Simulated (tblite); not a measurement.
# CO2 (carbon dioxide): GFN2-xTB

Aim: the polarisability of CO2 (carbon dioxide). 

The results are computed with tblite 0.8.0.

18 further runs of the same task are left out: 18 set aside as unsound or not needed.

**Measured values to compare with.**

From NIST CCCBDB, for the gas: mean polarisability 16.92 bohr³.

The results are compared with them further down.

## (1) The molecule

CO2 has 3 atoms, charge 0, and is taken as a singlet. As SMILES, `O=C=O`. The shape is that of a PBE0-D4/def2-TZVP optimisation.

Bond lengths: O1–C2 1.157 Å, C2–O3 1.157 Å. Angles: O1–C2–O3 180.0°.

## (2) The polarisability at GFN2-xTB

The input, geom.xyz:

```xyz
3
start geometry
O      0.371620    -1.091900     0.088230
C      0.000120     0.000050     0.000070
O     -0.371750     1.091850    -0.088290
```

The input, script.py:

```python
import json
import numpy as np
from tblite.interface import Calculator
from tblite.library import ffi
from tblite.interface import symbols_to_numbers

symbols = list(map(str, np.loadtxt("geom.xyz", skiprows=2, usecols=0, dtype=str, ndmin=1)))
numbers = np.array(symbols_to_numbers(symbols))
positions = np.loadtxt("geom.xyz", skiprows=2, usecols=(1, 2, 3), ndmin=2) / 0.52917721

def dipole(field):
    calc = Calculator("GFN2-xTB", numbers, positions, charge=0, uhf=0)
    calc.set("verbosity", 0)
    calc.set("accuracy", 0.01)
    calc.add("electric-field", ffi.new("double[3]", list(field)))
    return calc.singlepoint()

F = 0.001  # field step, atomic units
wfn = dipole([0.0, 0.0, 0.0])
alpha = np.array([(dipole(F * v).get('dipole') - dipole(-F * v).get('dipole')) / (2 * F) for v in np.eye(3)])
print(f"E = {wfn.get('energy'):.8f} Eh")
print("polarizability tensor (bohr^3)")
for row in alpha:
    print("".join(f"{v:12.4f}" for v in row))
w = np.linalg.eigvalsh((alpha + alpha.T) / 2)
print("principal values", np.round(w, 3), " isotropic %.3f" % w.mean())
out = {k: np.asarray(wfn.get(k)).tolist() for k in ("energy", "gradient", "charges", "dipole", "orbital-energies", "orbital-occupations")}
out.update(symbols=symbols, positions=(positions * 0.529177210903).tolist(), alpha=alpha.tolist())
json.dump(out, open("results.json", "w"))
```

On the command line:

```console
$ python script.py
```

What it wrote:

```text
E = -10.30771902 Eh
polarizability tensor (bohr^3)
      4.3424     -5.1686      0.4178
     -5.1685     17.7662     -1.2273
      0.4178     -1.2273      2.6822
principal values [ 2.583  2.583 19.625]  isotropic 8.264
```

It took 0.12 s on 1 thread of Intel Xeon 6975P-C (Granite Rapids), shared host.

## (3) Summary of results

Level: GFN2-xTB.

| quantity | value |
| --- | --- |
| total energy | -10.30772 Eh |
| dipole moment | 0.00 D |
| HOMO energy | -14.53 eV |
| LUMO energy | -6.39 eV |
| HOMO–LUMO gap | 8.14 eV |
| largest force on an atom | 1.498 eV/Å |
| mean static polarisability | 8.3 bohr³ |

**Reading.** The largest force is 1.50 eV/Å: the shape isn't a stationary point for this species at this level. Experiment gives 16.9 bohr³ for the mean polarisability (NIST CCCBDB), so the computed value is 8.7 bohr³ (51 %) too low.
